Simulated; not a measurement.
# CH3ClMg: one molecule under many settings

How do the results and run time of CH3ClMg respond when the settings are drawn wide?

Method: the settings change from run to run; program: unnamed code, Gaussian basis.

## (1) The geometry

An earlier PBE0-D4 in a triple-zeta def2 set relaxation fixed the geometry.

6 atoms, charge 0, spin multiplicity 1.

Atoms are counted from 1 here; the program's logs count them from 0.

Bond lengths: C1–Mg2 2.067 Å, C1–H4 1.094 Å, C1–H5 1.094 Å, C1–H6 1.094 Å, Mg2–Cl3 2.193 Å. Angles: Mg2–C1–H4 111.4°, Mg2–C1–H5 111.4°, Mg2–C1–H6 111.4°, H4–C1–H5 107.4°, H4–C1–H6 107.4°, H5–C1–H6 107.4°, C1–Mg2–Cl3 180.0°.

## (2) RPBE/x2c-TZVPPall

Options: D3(BJ) dispersion.

File in.yaml:

```yaml
crystal:
  periodic: [false, false, false]
  atoms:
    - {symbol: C, position_ang: [-0.560262, 0.484291, -0.412031]}
    - {symbol: Mg, position_ang: [0.811577, -0.712725, 0.565761]}
    - {symbol: Cl, position_ang: [2.267213, -1.982714, 1.603332]}
    - {symbol: H, position_ang: [-1.418482, -0.095939, -0.762880]}
    - {symbol: H, position_ang: [-0.115280, 0.971640, -1.284262]}
    - {symbol: H, position_ang: [-0.942765, 1.271549, 0.243880]}
basis:
  gaussian: {orbitals: x2c-TZVPPall}
hamiltonian: {xc: {name: RPBE}, dispersion: d3bj}
output: {forces: true}
```

Command:

```bash
$ dft run in.yaml --threads 4 --pin off --events-out ev --progress --plain --max-ram 10444MiB
```

What it wrote:

```text
Functional definition: RPBE
  name "RPBE"
  cite "Hammer, Hansen & Nørskov, Phys. Rev. B 59, 7413 (1999) doi:10.1103/PhysRevB.59.7413"
  cite "Perdew, Burke & Ernzerhof, Phys. Rev. Lett. 77, 3865 (1996) doi:10.1103/PhysRevLett.77.3865"
  parameter kappa = 0.804
  parameter beta = 0.06672455060314922
  exchange = rpbe_x(kappa = kappa, mu = beta*pi^2/3)
  correlation = pbe_c(beta = beta)
942 factors; their error is unknown
mean field evaluation 1: about -19090.4851 eV, gradient 6.8e1 eV
mean field evaluation 2: about -19060.3579 eV, gradient 1.0e2 eV
mean field evaluation 4: about -19101.6667 eV, gradient 1.2e1 eV
mean field evaluation 8: about -19101.9601 eV, gradient 1.8e-1 eV
mean field evaluation 16: about -19101.9440 eV, gradient 1.4e-4 eV
mean field -19101.94400812 eV, -701.9834945357 hartree, gradient 1.5e-5 eV, S^2 0.000000; 0 other end points of the search recorded, 0 dependent functions left out
the calculation of the forces begins
reference -19101.94405235 eV, -701.9834961610 hartree; 19, 19 occupied and 128, 128 virtual orbitals, 942 factors
Total energy: -19102.62312151 eV, -702.0084514925 hartree
Relativity: scalar
Atom 0 at    -0.560262     0.484291    -0.412031 Å, force     0.033591    -0.029340     0.023903 eV/Å
Atom 1 at     0.811577    -0.712725     0.565761 Å, force    -0.054211     0.047306    -0.038624 eV/Å
Atom 2 at     2.267213    -1.982714     1.603332 Å, force     0.119796    -0.104528     0.085379 eV/Å
Atom 3 at    -1.418482    -0.095939    -0.762880 Å, force    -0.153006    -0.135364    -0.056287 eV/Å
Atom 4 at    -0.115280     0.971640    -1.284262 Å, force     0.110621     0.080613    -0.161763 eV/Å
Atom 5 at    -0.942765     1.271549     0.243880 Å, force    -0.056791     0.141314     0.147392 eV/Å
Dipole moment:    -0.288050     0.251281    -0.205335 e Å
```

It took 0.8 s on 4 threads of Arm Neoverse V2, shared host.

Largest force 0.212 eV/Å, dipole 2.08 D.

## (3) wB97X-V/def2-SVPD

Options: a point charge of 1.00 e beside it.

in.yaml, as its differences from that of step 2:

```diff
@@ -10,4 +10,3 @@
 basis:
-  gaussian: {orbitals: x2c-TZVPPall}
-hamiltonian: {xc: {name: RPBE}, dispersion: d3bj}
-output: {forces: true}
+  gaussian: {orbitals: def2-SVPD, point_charges: [{charge: 1.00, position_ang: [7.086, 0.286, -0.045]}]}
+hamiltonian: {xc: {name: wB97X-V}}
```

Same command.

What it wrote, shortened:

```text
Functional definition: wB97X-V
  name "wB97X-V"
  cite "Mardirossian & Head-Gordon, Phys. Chem. Chem. Phys. 16, 9904 (2014) doi:10.1039/C3CP54374A"
  cite "Becke, J. Chem. Phys. 107, 8554 (1997) doi:10.1063/1.475007"
  cite "Vydrov & Van Voorhis, J. Chem. Phys. 133, 244103 (2010) doi:10.1063/1.3521275"
[...]
      + integral(e_c_pw_opposite_spin*poly(b97_u_opposite, cos0, cos1)) + vv10(b, c)
845 factors; their error is unknown
343 factors; integrals over basis functions are off by at most 3.3e-5 eV
[...]
mean field -19045.60542558 eV, -699.9130898151 hartree, gradient 7.9e-6 eV, S^2 0.000000; 0 other end points of the search recorded, 0 dependent functions left out
reference -19045.60542309 eV, -699.9130897235 hartree; 19, 19 occupied and 73, 73 virtual orbitals, 845 factors
Total energy: -19045.60542309 eV, -699.9130897235 hartree
```

Run time: 2 s. Hardware: 4 threads of Arm Neoverse V2, shared host.

## (4) BHLYP/pcseg-2

Set apart from the defaults: finite nuclei, D3(BJ) dispersion.

in.yaml, as its differences from that of step 3:

```diff
@@ -10,3 +10,4 @@
 basis:
-  gaussian: {orbitals: def2-SVPD, point_charges: [{charge: 1.00, position_ang: [7.086, 0.286, -0.045]}]}
-hamiltonian: {xc: {name: wB97X-V}}
+  gaussian: {orbitals: pcseg-2, nuclear_model: gaussian}
+hamiltonian: {xc: {name: BHLYP}, dispersion: d3bj}
+output: {forces: true}
```

Same command.

What it wrote, shortened:

```text
Functional definition: BHLYP
  name "BHLYP"
  cite "Becke, J. Chem. Phys. 98, 1372 (1993) doi:10.1063/1.464304"
  cite "Becke, Phys. Rev. A 38, 3098 (1988) doi:10.1103/PhysRevA.38.3098"
  cite "Lee, Yang & Parr, Phys. Rev. B 37, 785 (1988) doi:10.1103/PhysRevB.37.785"
[...]
889 factors; their error is unknown
[...]
mean field -19055.44985498 eV, -700.2748659225 hartree, gradient 4.2e-5 eV, S^2 0.000000; 0 other end points of the search recorded, 0 dependent functions left out
[...]
reference -19055.45002792 eV, -700.2748722781 hartree; 19, 19 occupied and 106, 106 virtual orbitals, 889 factors
Total energy: -19055.59551094 eV, -700.2802186807 hartree
Atom 0 at    -0.560262     0.484291    -0.412031 Å, force    -0.206397     0.180109    -0.147153 eV/Å
Atom 1 at     0.811577    -0.712725     0.565761 Å, force    -0.000764     0.000684    -0.000525 eV/Å
Atom 2 at     2.267213    -1.982714     1.603332 Å, force    -0.018621     0.016228    -0.013282 eV/Å
Atom 3 at    -1.418482    -0.095939    -0.762880 Å, force     0.240298     0.160193     0.098680 eV/Å
Atom 4 at    -0.115280     0.971640    -1.284262 Å, force    -0.122393    -0.136891     0.243770 eV/Å
Atom 5 at    -0.942765     1.271549     0.243880 Å, force     0.107877    -0.220324    -0.181490 eV/Å
Dipole moment:    -0.318767     0.278074    -0.227232 e Å
```

Wall time 0.8 s (4 threads of Arm Neoverse V2, shared host).

Largest force 0.311 eV/Å, dipole 2.31 D.

## (5) HSE06/STO-3G

This run has multiplicity 3, the search for lower states set to off.

in.yaml, as its differences from that of step 4:

```diff
@@ -10,4 +10,5 @@
 basis:
-  gaussian: {orbitals: pcseg-2, nuclear_model: gaussian}
-hamiltonian: {xc: {name: BHLYP}, dispersion: d3bj}
-output: {forces: true}
+  gaussian: {orbitals: STO-3G}
+magnetization: {spin_polarized: true, initial_magnetization: 2}
+hamiltonian: {xc: {name: HSE06}}
+scf: {lower_state_search: off}
```

Launched as before.

What it wrote, shortened:

```text
Functional definition: HSE06
  name "HSE06"
  cite "Heyd, Scuseria & Ernzerhof, J. Chem. Phys. 118, 8207 (2003) doi:10.1063/1.1564060"
  cite "Krukau, Vydrov, Izmaylov & Scuseria, J. Chem. Phys. 125, 224106 (2006) doi:10.1063/1.2404663"
  cite "Heyd & Scuseria, J. Chem. Phys. 120, 7274 (2004) doi:10.1063/1.1668634"
  cite "Ernzerhof & Perdew, J. Chem. Phys. 109, 3313 (1998) doi:10.1063/1.476928"
  cite "Perdew, Burke & Ernzerhof, Phys. Rev. Lett. 77, 3865 (1996) doi:10.1103/PhysRevLett.77.3865"
  parent pbe
[...]
  # The whole range is PBE's own exchange, as in plane waves. The composition of these papers is wPBEh.
[...]
282 factors; integrals over basis functions are off by at most 2.0e-4 eV
51 factors; integrals over basis functions are off by at most 2.2e-7 eV
[...]
mean field -18822.79920459 eV, -691.7251122170 hartree, gradient 6.5e-6 eV, S^2 2.002088; 0 other end points of the search recorded, 0 dependent functions left out
reference -18822.79922506 eV, -691.7251129694 hartree; 20, 18 occupied and 6, 8 virtual orbitals, 282 factors
Total energy: -18822.79922506 eV, -691.7251129694 hartree
Checks for a lower state left out: stability, starts, cluster_reference, orbital_swaps, neighbouring_geometries, increment
```

Run time: 0.9 s. Hardware: 4 threads of Arm Neoverse V2, shared host.

⟨S²⟩ 2.002.

## (6) B3LYP/aug-pcseg-2

Set apart from the defaults: unrestricted orbitals, finite nuclei, the search for lower states set to light.

in.yaml, as its differences from that of step 5:

```diff
@@ -10,5 +10,6 @@
 basis:
-  gaussian: {orbitals: STO-3G}
-magnetization: {spin_polarized: true, initial_magnetization: 2}
-hamiltonian: {xc: {name: HSE06}}
-scf: {lower_state_search: off}
+  gaussian: {orbitals: aug-pcseg-2, nuclear_model: gaussian}
+magnetization: {spin_polarized: true, initial_magnetization: 0}
+hamiltonian: {xc: {name: B3LYP}}
+scf: {lower_state_search: light}
+output: {forces: true}
```

Launched as before.

What it wrote, shortened:

```text
Functional definition: B3LYP
  name "B3LYP"
  cite "Stephens, Devlin, Chabalowski & Frisch, J. Phys. Chem. 98, 11623 (1994) doi:10.1021/j100096a001"
  cite "Becke, Phys. Rev. A 38, 3098 (1988) doi:10.1103/PhysRevA.38.3098"
  cite "Lee, Yang & Parr, Phys. Rev. B 37, 785 (1988) doi:10.1103/PhysRevB.37.785"
  cite "Vosko, Wilk & Nusair, Can. J. Phys. 58, 1200 (1980) doi:10.1139/p80-159"
[...]
988 factors; their error is unknown
[...]
mean field -19057.52357472 eV, -700.3510737174 hartree, gradient 3.5e-5 eV, S^2 0.000000; 0 other end points of the search recorded, 0 dependent functions left out
[...]
reference -19057.52386469 eV, -700.3510843738 hartree; 19, 19 occupied and 174, 174 virtual orbitals, 988 factors
Total energy: -19057.52386469 eV, -700.3510843738 hartree
Atom 0 at    -0.560262     0.484291    -0.412031 Å, force    -0.136469     0.119084    -0.097311 eV/Å
Atom 1 at     0.811577    -0.712725     0.565761 Å, force    -0.066990     0.058451    -0.047733 eV/Å
Atom 2 at     2.267213    -1.982714     1.603332 Å, force     0.143555    -0.125262     0.102316 eV/Å
Atom 3 at    -1.418482    -0.095939    -0.762880 Å, force     0.049040     0.022332     0.022171 eV/Å
Atom 4 at    -0.115280     0.971640    -1.284262 Å, force    -0.014837    -0.029969     0.047716 eV/Å
Atom 5 at    -0.942765     1.271549     0.243880 Å, force     0.025701    -0.044636    -0.027158 eV/Å
Dipole moment:    -0.304448     0.265585    -0.217024 e Å
```

Wall time 2.9 s (4 threads of Arm Neoverse V2, shared host); peak memory 0.47 GiB.

Largest force 0.216 eV/Å, dipole 2.20 D, ⟨S²⟩ 0.000.

## (7) r2SCAN50/6-31G*

Set apart from the defaults: D3(BJ) with three-body dispersion, the search for lower states set to full.

in.yaml, as its differences from that of step 6:

```diff
@@ -10,6 +10,5 @@
 basis:
-  gaussian: {orbitals: aug-pcseg-2, nuclear_model: gaussian}
-magnetization: {spin_polarized: true, initial_magnetization: 0}
-hamiltonian: {xc: {name: B3LYP}}
-scf: {lower_state_search: light}
+  gaussian: {orbitals: "6-31G*"}
+hamiltonian: {xc: {name: r2SCAN50}, dispersion: d3bjatm}
+scf: {lower_state_search: full}
 output: {forces: true}
```

Same command.

What it wrote, shortened:

```text
Functional definition: r2SCAN50
  name "r2SCAN50"
  cite "Bursch, Neugebauer, Ehlert & Grimme, J. Chem. Phys. 156, 134105 (2022) doi:10.1063/5.0086040"
  cite "Furness, Kaplan, Ning, Perdew & Sun, J. Phys. Chem. Lett. 11, 8208 (2020) doi:10.1021/acs.jpclett.0c02405"
  cite "Furness, Kaplan, Ning, Perdew & Sun, J. Phys. Chem. Lett. 11, 9248 (2020) doi:10.1021/acs.jpclett.0c03077"
  parent r2scan
[...]
539 factors; integrals over basis functions are off by at most 4.9e-4 eV
[...]
mean field -19051.34078466 eV, -700.1238603738 hartree, gradient 7.9e-5 eV, S^2 0.000000; 0 other end points of the search recorded, 0 dependent functions left out
[...]
reference -19051.34079344 eV, -700.1238606962 hartree; 19, 19 occupied and 40, 40 virtual orbitals, 539 factors
Total energy: -19051.37441966 eV, -700.1250964370 hartree
Atom 0 at    -0.560262     0.484291    -0.412031 Å, force    -0.045589     0.039767    -0.032535 eV/Å
Atom 1 at     0.811577    -0.712725     0.565761 Å, force    -0.093613     0.081688    -0.066703 eV/Å
Atom 2 at     2.267213    -1.982714     1.603332 Å, force     0.057253    -0.049973     0.040799 eV/Å
Atom 3 at    -1.418482    -0.095939    -0.762880 Å, force     0.147941     0.141213     0.052395 eV/Å
Atom 4 at    -0.115280     0.971640    -1.284262 Å, force    -0.117114    -0.075873     0.158375 eV/Å
Atom 5 at    -0.942765     1.271549     0.243880 Å, force     0.051123    -0.136822    -0.152332 eV/Å
Dipole moment:    -0.329503     0.287442    -0.234884 e Å
```

Wall time 1.1 s (4 threads of Arm Neoverse V2, shared host).

Largest force 0.211 eV/Å, dipole 2.38 D.

## (8) SVWN5/def2-TZVP

Set apart from the defaults: a point charge of 1.00 e beside it.

in.yaml, as its differences from that of step 7:

```diff
@@ -10,5 +10,3 @@
 basis:
-  gaussian: {orbitals: "6-31G*"}
-hamiltonian: {xc: {name: r2SCAN50}, dispersion: d3bjatm}
-scf: {lower_state_search: full}
-output: {forces: true}
+  gaussian: {orbitals: def2-TZVP, point_charges: [{charge: 1.00, position_ang: [6.142, 0.071, 0.471]}]}
+hamiltonian: {xc: {name: SVWN5}}
```

The command is unchanged.

What it wrote:

```text
Functional definition: SVWN5
  name "SVWN5"
  cite "Dirac, Proc. Camb. Phil. Soc. 26, 376 (1930) doi:10.1017/S0305004100016108"
  cite "Slater, Phys. Rev. 81, 385 (1951) doi:10.1103/PhysRev.81.385"
  cite "Vosko, Wilk & Nusair, Can. J. Phys. 58, 1200 (1980) doi:10.1139/p80-159"
  exchange = slater_x
  correlation = vwn5_c
856 factors; their error is unknown
mean field evaluation 1: about -18966.5336 eV, gradient 7.3e1 eV
mean field evaluation 2: about -18932.0679 eV, gradient 1.1e2 eV
mean field evaluation 4: about -18978.9581 eV, gradient 1.4e1 eV
mean field evaluation 8: about -18979.3730 eV, gradient 2.2e-1 eV
mean field evaluation 16: about -18979.3575 eV, gradient 1.2e-4 eV
mean field -18979.35746863 eV, -697.4785223016 hartree, gradient 4.2e-5 eV, S^2 0.000000; 0 other end points of the search recorded, 0 dependent functions left out
reference -18979.35750876 eV, -697.4785237762 hartree; 19, 19 occupied and 99, 99 virtual orbitals, 856 factors
Total energy: -18979.35750876 eV, -697.4785237762 hartree
```

Wall time 0.35 s (4 threads of Arm Neoverse V2, shared host).

## (9) r2SCAN50/def2-TZVPD

in.yaml, as its differences from that of step 8:

```diff
@@ -10,3 +10,4 @@
 basis:
-  gaussian: {orbitals: def2-TZVP, point_charges: [{charge: 1.00, position_ang: [6.142, 0.071, 0.471]}]}
-hamiltonian: {xc: {name: SVWN5}}
+  gaussian: {orbitals: def2-TZVPD}
+hamiltonian: {xc: {name: r2SCAN50}}
+output: {forces: true}
```

Same command.

What it wrote, shortened:

```text
Functional definition: r2SCAN50
  name "r2SCAN50"
  cite "Bursch, Neugebauer, Ehlert & Grimme, J. Chem. Phys. 156, 134105 (2022) doi:10.1063/5.0086040"
  cite "Furness, Kaplan, Ning, Perdew & Sun, J. Phys. Chem. Lett. 11, 8208 (2020) doi:10.1021/acs.jpclett.0c02405"
  cite "Furness, Kaplan, Ning, Perdew & Sun, J. Phys. Chem. Lett. 11, 9248 (2020) doi:10.1021/acs.jpclett.0c03077"
  parent r2scan
[...]
1036 factors; their error is unknown
[...]
mean field -19053.00624742 eV, -700.1850650010 hartree, gradient 5.9e-6 eV, S^2 0.000000; 0 other end points of the search recorded, 0 dependent functions left out
[...]
reference -19053.00626169 eV, -700.1850655256 hartree; 19, 19 occupied and 126, 126 virtual orbitals, 1036 factors
Total energy: -19053.00626169 eV, -700.1850655256 hartree
Atom 0 at    -0.560262     0.484291    -0.412031 Å, force    -0.097576     0.085150    -0.069591 eV/Å
Atom 1 at     0.811577    -0.712725     0.565761 Å, force     0.010009    -0.008701     0.007157 eV/Å
Atom 2 at     2.267213    -1.982714     1.603332 Å, force    -0.091079     0.079429    -0.064928 eV/Å
Atom 3 at    -1.418482    -0.095939    -0.762880 Å, force     0.219145     0.166416     0.086005 eV/Å
Atom 4 at    -0.115280     0.971640    -1.284262 Å, force    -0.131553    -0.120820     0.226232 eV/Å
Atom 5 at    -0.942765     1.271549     0.243880 Å, force     0.091054    -0.201474    -0.184875 eV/Å
Dipole moment:    -0.298033     0.259984    -0.212453 e Å
```

Wall time 1.9 s (4 threads of Arm Neoverse V2, shared host).

Largest force 0.288 eV/Å, dipole 2.16 D.

## (10) r2SCAN0/pcseg-2

Set apart from the defaults: multiplicity 3, atoms shaken by 0.03 Å, D3(BJ) dispersion, high accuracy.

File in.yaml:

```yaml
crystal:
  periodic: [false, false, false]
  atoms:
    - {symbol: C, position_ang: [-0.583631, 0.502198, -0.437780]}
    - {symbol: Mg, position_ang: [0.800837, -0.726340, 0.555119]}
    - {symbol: Cl, position_ang: [2.260804, -1.980902, 1.552082]}
    - {symbol: H, position_ang: [-1.428342, -0.043568, -0.815630]}
    - {symbol: H, position_ang: [-0.084939, 0.997638, -1.286527]}
    - {symbol: H, position_ang: [-0.954525, 1.225016, 0.245522]}
basis:
  gaussian: {orbitals: pcseg-2}
magnetization: {spin_polarized: true, initial_magnetization: 2}
hamiltonian: {xc: {name: r2SCAN0}, dispersion: d3bj}
accuracy: high
output: {forces: true}
```

Launched as before.

What it wrote, shortened:

```text
Warning: the engine holds no damping parameters fitted to this dispersion correction and functional, so the run takes those fitted to r2scan0 beside the three-body term, which d3bj leaves out (hamiltonian.dispersion, under Limitations)
Functional definition: r2SCAN0
  name "r2SCAN0"
  cite "Bursch, Neugebauer, Ehlert & Grimme, J. Chem. Phys. 156, 134105 (2022) doi:10.1063/5.0086040"
  cite "Furness, Kaplan, Ning, Perdew & Sun, J. Phys. Chem. Lett. 11, 8208 (2020) doi:10.1021/acs.jpclett.0c02405"
  cite "Furness, Kaplan, Ning, Perdew & Sun, J. Phys. Chem. Lett. 11, 9248 (2020) doi:10.1021/acs.jpclett.0c03077"
  parent r2scan
[...]
2141 factors; integrals over basis functions are off by at most 6.1e-8 eV
[...]
mean field -19049.00653437 eV, -700.0380782575 hartree, gradient 2.8e-8 eV, S^2 2.006404; 0 other end points of the search recorded, 0 dependent functions left out
[...]
reference -19049.00653948 eV, -700.0380784455 hartree; 20, 18 occupied and 105, 107 virtual orbitals, 2141 factors
Total energy: -19049.03632123 eV, -700.0391729047 hartree
Atom 0 at    -0.583631     0.502198    -0.437780 Å, force    -2.611236     2.796009    -3.253044 eV/Å
Atom 1 at     0.800837    -0.726340     0.555119 Å, force     1.001663    -0.919142     0.831969 eV/Å
Atom 2 at     2.260804    -1.980902     1.552082 Å, force     0.539529    -0.445076     0.321646 eV/Å
Atom 3 at    -1.428342    -0.043568    -0.815630 Å, force    -0.030400    -1.240536     0.112603 eV/Å
Atom 4 at    -0.084939     0.997638    -1.286527 Å, force     0.747096    -0.584721     0.520082 eV/Å
Atom 5 at    -0.954525     1.225016     0.245522 Å, force     0.353348     0.393466     1.466745 eV/Å
Dipole moment:    -0.928177     0.830569    -0.698698 e Å
```

It took 9 s on 4 threads of Arm Neoverse V2, shared host; peak memory 0.69 GiB.

Largest force 5.022 eV/Å, dipole 6.86 D, ⟨S²⟩ 2.006.

## (11) The runs in one table

| level | charge | multiplicity | geometry | functions | energy (eV) | time |
| --- | --- | --- | --- | --- | --- | --- |
| RPBE/x2c-TZVPPall | 0 | 1 | relaxed | 147 | -19102.623 | 0.8 s |
| wB97X-V/def2-SVPD | 0 | 1 | relaxed, point charge | 92 | -19045.605 | 2 s |
| BHLYP/pcseg-2 | 0 | 1 | relaxed | 125 | -19055.596 | 0.8 s |
| HSE06/STO-3G | 0 | 3 | relaxed | 26 | -18822.799 | 0.9 s |
| B3LYP/aug-pcseg-2 | 0 | 1 | relaxed | 193 | -19057.524 | 2.9 s |
| r2SCAN50/6-31G* | 0 | 1 | relaxed | 59 | -19051.374 | 1.1 s |
| SVWN5/def2-TZVP | 0 | 1 | relaxed, point charge | 118 | -18979.358 | 0.35 s |
| r2SCAN50/def2-TZVPD | 0 | 1 | relaxed | 145 | -19053.006 | 1.9 s |
| r2SCAN0/pcseg-2 | 0 | 3 | shaken | 125 | -19049.036 | 9 s |

## (12) What came out

| quantity | value |
| --- | --- |
| runs | 9 |
| quickest | SVWN5/def2-TZVP, 0.35 s |
| slowest | r2SCAN0/pcseg-2, 9 s |
| spread of total energies, same state and geometry | 51.2 eV |
| dipole, same state and geometry | 2.08 to 2.38 D |

Run time spans a factor of 26, from SVWN5/def2-TZVP to r2SCAN0/pcseg-2. The jobs differ in tasks and options as well as level. Total energies at one charge and spin differ by 51 eV between levels, so only differences within one level mean anything. Some of these runs are scalar-relativistic and others not, which shifts the totals of all-electron atoms past neon by eV; core potentials, where a basis has them, take the core out of the total altogether. At the PBE0-D4/def2-TZVP geometry and in the same state, runs without warnings or point charges leave forces up to 0.31 eV/Å (BHLYP/pcseg-2). At that geometry and state the dipole changes by 14 % between the lowest and highest value.
